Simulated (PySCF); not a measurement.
**H2O (water) at PBE0/aug-cc-pVTZ**

What is the vertical electron affinity of H2O (water) at PBE0/aug-cc-pVTZ? The job is set up through a Python script.

The calculation is run with PySCF 2.14.0.

2 further runs of the same task are left out: 1 that didn't finish, 1 set aside as unsound or not needed. Runs told in other sessions of the task aren't counted.

**Measured values to compare with.**

From NIST CCCBDB, for the gas: dipole moment 1.85 D.

The runs below are set against these values where they give the same quantity.

## (1) Starting point

H2O has 3 atoms, charge 0, and is taken as a singlet. SMILES: `O`. The coordinates come from a PBE0-D4/def2-TZVP relaxation.

Bond lengths: O1–H2 0.960 Å, O1–H3 0.960 Å. Angles: H2–O1–H3 105.1°.

## (2) A single-point energy at PBE0/aug-cc-pVTZ

Contents of calc.py:

```python
from pyscf import gto, dft

system = gto.M(
    atom='O -0.302700 0.200200 -0.140600; H 0.466500 0.548400 0.315300; H -0.163800 -0.748600 -0.174700',
    basis='aug-cc-pvtz',
    max_memory=1860,
    verbose=3,
)

mf = dft.RKS(system, xc='pbe0')
mf.grids.level = 5
mf.conv_tol = 1e-10
mf.kernel()
if not mf.converged:
    mf = mf.newton().run(mf.mo_coeff, mf.mo_occ)

energy = mf.e_tot
print('Final energy', energy)
```

On the command line:

```sh
$ OMP_NUM_THREADS=1 python calc.py
```

Standard output:

```text
converged SCF energy = -76.379996387378
Final energy -76.37999638737797
```

Run time: 4.2 s. Hardware: 1 thread of Arm Neoverse V2, shared host; peak memory 0.42 GiB.

## (3) The doublet anion, same level

Contents of input.py:

```python
from pyscf import gto, dft

system = gto.M(
    atom='''
O     -0.572020     0.378323    -0.265695
H      0.881557     1.036326     0.595831
H     -0.309537    -1.414649    -0.330135
''',
    max_memory=1860,
    spin=1,
    basis='aug-cc-pvtz',
    charge=-1,
    unit='bohr',
    verbose=3,
)

mf = dft.UKS(system)
mf.xc = 'pbe0'
mf.grids.level = 5
mf.conv_tol = 1e-10
mf.kernel()
if not mf.converged:
    mf = mf.newton().run(mf.mo_coeff, mf.mo_occ)

etot = mf.e_tot
print('E(%s) = %.9f' % ('PBE0', etot))
```

On the command line:

```sh
$ OMP_NUM_THREADS=1 python input.py
```

Standard output:

```text
WARN: HOMO -0.0314873955837669 >= LUMO -0.0314873955837705

converged SCF energy = -76.362312120118  <S^2> = 0.75008618  2S+1 = 2.0000862
E(PBE0) = -76.362312120
```

It took 8.7 s on 1 thread of Arm Neoverse V2, shared host; peak memory 0.43 GiB.

## (4) Outcome

At PBE0/aug-cc-pVTZ:

| quantity | value |
| --- | --- |
| singlet H2O: total energy | -76.38000 Eh |
| singlet H2O: dipole moment | 1.85 D |
| singlet H2O: HOMO energy | -9.08 eV |
| singlet H2O: LUMO energy | -0.34 eV |
| singlet H2O: HOMO–LUMO gap | 8.74 eV |
| doublet anion: total energy | -76.36231 Eh |
| doublet anion: HOMO energy (highest over α and β) | 1.51 eV |
| doublet anion: LUMO energy (lowest over α and β) | 2.73 eV |
| doublet anion: ⟨S²⟩ | 0.750 |
| vertical electron affinity (to the doublet anion) | -0.481 eV |

The anion lies 0.48 eV (46.4 kJ/mol) above the neutral: the electron isn't bound at this level, and such a value depends on the basis. At PBE0/aug-cc-pVTZ: The measured dipole moment is 1.85 D (NIST CCCBDB); the computed value is within 0.01 D. Mulliken charges (doublet anion) run from -0.90 on H2 to +0.81 on O1; in a basis this large or diffuse they mean little. The HOMO (doublet anion) lies at positive energy, 1.51 eV, from the functional's self-interaction, a short basis or an electron that isn't bound; only total energies against the neutral tell.
